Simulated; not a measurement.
# MgBH (singlet): correlated methods under varied settings at distance B1–H3 = 2.703 Å

What do other methods and options give for MgBH (singlet) at this geometry, and how long do they take?

Program: an electronic-structure code, Gaussian basis. Level of theory: the settings change from run to run. These are calculated values, not measurements.

22 further runs of the same task are left out: 6 for a known fault of the program, 13 that didn't finish, 3 set aside as unsound or not needed. Runs told in other sessions of the task aren't counted.

## Step 1: The system

The geometry derives from a PBE0/def2-TZVP stationary point (not a proven minimum). One bond is set to the value named and the two fragments are kept rigid.

3 atoms, charge 0, spin multiplicity 1.

Atoms are counted from 1 here; the program's logs count them from 0.

Bond lengths: B1–Mg2 2.396 Å.

## Step 2: HF/def2-SVP

File in.yaml:

```yaml
crystal:
  periodic: [false, false, false]
  atoms:
    - {symbol: B, position_ang: [0.000000, -0.227769, 1.575075]}
    - {symbol: Mg, position_ang: [0.000000, 0.007267, -0.808988]}
    - {symbol: H, position_ang: [0.000000, 2.267773, 2.613574]}
basis:
  gaussian: {orbitals: def2-SVP}
magnetization: {spin_polarized: false}
hamiltonian: {xc: hf}
output: {orbitals: {seedname: orbitals}}
```

Command:

```console
> dft run in.yaml --threads 1 --pin off --events-out ev --progress --plain --max-ram 2393MiB
```

Output:

```text
Functional definition: HF
  name "HF"
  cite "Fock, Z. Phys. 61, 126 (1930) doi:10.1007/BF01340294"
  parent pbe
  exchange = exact_x
  correlation = 0
339 factors; integrals over basis functions are off by at most 4.9e-4 eV
mean field evaluation 1: about -6106.2234 eV, gradient 1.4e1 eV
mean field evaluation 2: about -6106.2259 eV, gradient 1.4e1 eV
mean field evaluation 4: about -6108.1967 eV, gradient 1.3e0 eV
mean field evaluation 8: about -6108.2206 eV, gradient 1.6e-3 eV
mean field evaluation 16: about -6101.3332 eV, gradient 1.2e1 eV
mean field -6108.22063606 eV, -224.4729680745 hartree, gradient 1.8e-5 eV, S^2 0.000000; 1 other end points of the search recorded, 0 dependent functions left out
reference -6108.22063606 eV, -224.4729680745 hartree; 9, 9 occupied and 28, 28 virtual orbitals, 339 factors
Total energy: -6108.22063606 eV, -224.4729680745 hartree
```

Wall time 0.18 s (1 thread of Intel Xeon at 2.60GHz, shared host).

## Step 3: BCCD(T) on UHF/cc-pVDZ

in.yaml, as its differences from that of step 2:

```diff
@@ -7,5 +7,4 @@
 basis:
-  gaussian: {orbitals: def2-SVP}
-magnetization: {spin_polarized: false}
-hamiltonian: {xc: hf}
-output: {orbitals: {seedname: orbitals}}
+  gaussian: {orbitals: cc-pVDZ}
+magnetization: {spin_polarized: true, initial_magnetization: 0}
+correlation: {method: bccd_t, electrons: all}
```

The command is unchanged.

Output, cut to the lines that bear on the results:

```text
Functional definition: HF
  name "HF"
  cite "Fock, Z. Phys. 61, 126 (1930) doi:10.1007/BF01340294"
  parent pbe
[...]
339 factors; integrals over basis functions are off by at most 7.8e-4 eV
[...]
mean field -6113.15147002 eV, -224.6541728804 hartree, gradient 4.7e-6 eV, S^2 1.688211; 23 other end points of the search recorded, 0 dependent functions left out
determinant -6113.15147002 eV, -224.6541728804 hartree, with singles and doubles -6115.69073947 eV, -224.7474893116 hartree
determinant -6113.01994419 eV, -224.6493393951 hartree, with singles and doubles -6115.45195950 eV, -224.7387143095 hartree
determinant -6112.88149586 eV, -224.6442515130 hartree, with singles and doubles -6115.54923613 eV, -224.7422891598 hartree
determinant -6112.20615652 eV, -224.6194332498 hartree, with singles and doubles -6115.06832102 eV, -224.7246158552 hartree
[...]
determinant -6111.80550581 eV, -224.6047096080 hartree, with singles and doubles -6114.01188215 eV, -224.6857924430 hartree
determinant -6111.78517736 eV, -224.6039625511 hartree, with singles and doubles -6114.21058476 eV, -224.6930946291 hartree
determinant -6113.15147002 eV, -224.6541728804 hartree, with singles and doubles -6115.78106341 eV, -224.7508086551 hartree
determinant -6113.01994419 eV, -224.6493393951 hartree, with singles and doubles -6115.49098277 eV, -224.7401483881 hartree
determinant -6112.88149586 eV, -224.6442515130 hartree, with singles and doubles -6115.74504733 eV, -224.7494850885 hartree
[...]
reference -6112.88149586 eV, -224.6442515130 hartree; 9, 9 occupied and 28, 28 virtual orbitals, 339 factors
second order -1.64757290 eV of doubles, -0.00000000 eV of singles
cycle   1  -3.18165774 eV  change   -3.2e-1 eV  update   1.4e-1
[...]
cycle  42  -2.91726888 eV  change   -3.3e-6 eV  update   3.7e-6
perturbative correction -0.25041836 eV, -0.0092027050 hartree
Total energy: -6116.04918310 eV, -224.7606618717 hartree
```

Wall time 15 s (1 thread of Intel Xeon at 2.60GHz, shared host).

From the report: ⟨S²⟩ of the determinant 1.621 (pure singlet: 0.00); correlation -3.1677 eV; largest double amplitude 0.17. The determinant of BCCD(T) (⟨S²⟩ 1.62) is far from a pure spin state, so its energy mixes those of several spin states; that is harmless only where they are near-degenerate.

## Step 4: BCCD/pcseg-2

File in.yaml:

```yaml
crystal:
  periodic: [false, false, false]
  atoms:
    - {symbol: B, position_ang: [0.000000, -0.227769, 1.575075]}
    - {symbol: Mg, position_ang: [0.000000, 0.007267, -0.808988]}
    - {symbol: H, position_ang: [0.000000, 2.267773, 2.613574]}
basis:
  gaussian: {orbitals: pcseg-2}
magnetization: {spin_polarized: false}
hamiltonian: {xc: {name: r2SCAN}}
correlation: {method: bccd, electrons: outside_noble_gas}
```

Same command.

Output, cut to the lines that bear on the results:

```text
Functional definition: r2SCAN
  name "r2SCAN"
  cite "Furness, Kaplan, Ning, Perdew & Sun, J. Phys. Chem. Lett. 11, 8208 (2020) doi:10.1021/acs.jpclett.0c02405"
  cite "Furness, Kaplan, Ning, Perdew & Sun, J. Phys. Chem. Lett. 11, 9248 (2020) doi:10.1021/acs.jpclett.0c03077"
  parent r2scan
[...]
414 factors; integrals over basis functions are off by at most 1.5e-3 eV
[...]
mean field -6128.25904200 eV, -225.2093659104 hartree, gradient 1.7e-6 eV, S^2 0.000000; 5 other end points of the search recorded, 0 dependent functions left out; unrestricted orbitals would lower it
unrestricted determinant -6113.04537293 eV, -224.6502738843 hartree, S^2 1.6879
6 core orbitals not correlated: weight in the atoms' cores, before any rotation towards them, 1.000 or more for the frozen orbitals, at most 0.000 for the correlated occupied ones
reference -6110.57225801 eV, -224.5593885874 hartree; 3, 3 occupied and 54, 54 virtual orbitals, 414 factors
second order -3.99128463 eV of doubles, -0.32430410 eV of singles
cycle   1  -4.19282722 eV  change    8.9e-2 eV  update   2.1e-1
[...]
cycle  18  -5.03355438 eV  change    3.9e-6 eV  update   4.9e-6
WARN: the results are in doubt because among natural orbitals full CI differs from the method by -0.119 eV
Total energy: -6115.60581239 eV, -224.7443682989 hartree
In doubt: among natural orbitals full CI differs from the method by -0.119 eV
```

Wall time 6 s (1 thread of Intel Xeon at 2.60GHz, shared host).

From the report: correlation -5.0336 eV; largest double amplitude 0.18. The program marks this result as in doubt; its last lines say why.

## Step 5: CCSD on UHF/cc-pVDZ

File in.yaml:

```yaml
crystal:
  periodic: [false, false, false]
  atoms:
    - {symbol: B, position_ang: [0.000000, -0.227769, 1.575075]}
    - {symbol: Mg, position_ang: [0.000000, 0.007267, -0.808988]}
    - {symbol: H, position_ang: [0.000000, 2.267773, 2.613574]}
basis:
  gaussian: {orbitals: cc-pVDZ}
magnetization: {spin_polarized: true, initial_magnetization: 0}
correlation: {method: ccsd, electrons: valence}
```

Same command.

Output, cut to the lines that bear on the results:

```text
Functional definition: HF
  name "HF"
  cite "Fock, Z. Phys. 61, 126 (1930) doi:10.1007/BF01340294"
  parent pbe
[...]
339 factors; integrals over basis functions are off by at most 7.8e-4 eV
[...]
mean field -6113.15147002 eV, -224.6541728804 hartree, gradient 4.7e-6 eV, S^2 1.688211; 23 other end points of the search recorded, 0 dependent functions left out
determinant -6113.15147002 eV, -224.6541728804 hartree, with singles and doubles -6115.66448805 eV, -224.7465245894 hartree
determinant -6113.01994419 eV, -224.6493393951 hartree, with singles and doubles -6115.42565310 eV, -224.7377475672 hartree
determinant -6112.88149586 eV, -224.6442515130 hartree, with singles and doubles -6115.52316245 eV, -224.7413309697 hartree
determinant -6112.20615652 eV, -224.6194332498 hartree, with singles and doubles -6115.04326320 eV, -224.7236949973 hartree
[...]
determinant -6113.01994419 eV, -224.6493393951 hartree, with singles and doubles -6115.46493565 eV, -224.7391911740 hartree
determinant -6112.88149586 eV, -224.6442515130 hartree, with singles and doubles -6115.72002442 eV, -224.7485655134 hartree
determinant -6112.47559879 eV, -224.6293350708 hartree, with singles and doubles -6115.70921614 eV, -224.7481683165 hartree
determinant -6111.04861563 eV, -224.5768944070 hartree, with singles and doubles -6115.75648533 eV, -224.7499054274 hartree
2 core orbitals not correlated: weight in the atoms' cores, before any rotation towards them, 1.000 or more for the frozen orbitals, at most 0.000 for the correlated occupied ones
reference -6113.15147002 eV, -224.6541728804 hartree; 7, 7 occupied and 28, 28 virtual orbitals, 339 factors
second order -1.62998889 eV of doubles, -0.00000000 eV of singles
cycle   1  -2.60393967 eV  change   -1.3e-6 eV  update   5.3e-6
WARN: the results are in doubt because among natural orbitals full CI differs from the method by -0.171 eV
Total energy: -6115.75540969 eV, -224.7498658982 hartree
In doubt: among natural orbitals full CI differs from the method by -0.171 eV
```

Wall time 9 s (1 thread of Intel Xeon at 2.60GHz, shared host).

From the report: ⟨S²⟩ of the determinant 1.688 (pure singlet: 0.00); correlation -2.6039 eV; T1 0.069; largest double amplitude 0.18. The determinant of CCSD (⟨S²⟩ 1.69) is far from a pure spin state, so its energy mixes those of several spin states; that is harmless only where they are near-degenerate. Mind the lines of doubt at the end of the log.

## Step 6: The runs in one table

 † marks a result that the program doubts.

```tsv
level	correlated	functions	energy (eV)	time
HF/def2-SVP		37	-6108.2206	0.18 s
BCCD(T) on UHF/cc-pVDZ	all	37	-6116.0492	15 s
BCCD/pcseg-2 (on r2SCAN orbitals) †	outside noble gas	63	-6115.6058	6 s
CCSD on UHF/cc-pVDZ †	valence	37	-6115.7554	9 s
```

## Step 7: Outcome

| quantity | value |
| --- | --- |
| runs | 4 |
| quickest | HF/def2-SVP, 0.18 s |
| slowest | BCCD(T) on UHF/cc-pVDZ, 15 s |

What this shows: Total energies in different bases, with other cores or another treatment of relativity can't be set against each other. BCCD(T) on UHF/cc-pVDZ took 83 times as long as HF/def2-SVP; the jobs differ in more than the method.
